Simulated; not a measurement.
Rock-salt LiH, relaxed (plane waves) with several semilocal functionals. Each gives its own volume and its own elastic constant C11:

```csv
level,V0 (Å³/atom),elastic constant C11 (GPa),ln V0,ln C11
LDA,7.463,101.5,2.0100,4.6201
PBEsol,7.877,90.28,2.0639,4.5029
PBE,8.039,82.91,2.0843,4.4178
```

Problem. Fit a straight line to ln C11 against ln V0. What does it predict for r²SCAN, whose volume is 8.030 Å³/atom?

Solution. With x = ln V0 and y = ln C11: means 2.05273 and 4.51360; Σ(Δx Δy) = -0.007695, Σ(Δx²) = 0.002947, so the slope is -2.61. At x = 2.0832 the line gives y = 4.51360 + (-2.61) × (2.0832 − 2.05273) = 4.4341, or 84.28 GPa. The run with r²SCAN gives 83.41 GPa, -1.0 % from the line. The rows used scatter about it by up to 1.9 %, while the largest value lies 22 % above the smallest.

Measured: 67.1 GPa (measured, temperature not stated, not corrected to a static lattice; as tabulated in Oses et al. (2018), arXiv:1811.08464).

The program's density-functional and Hartree–Fock values are scalar-relativistic unless marked +SOC, with PAW data made under PBE.

The program is a first-principles code.
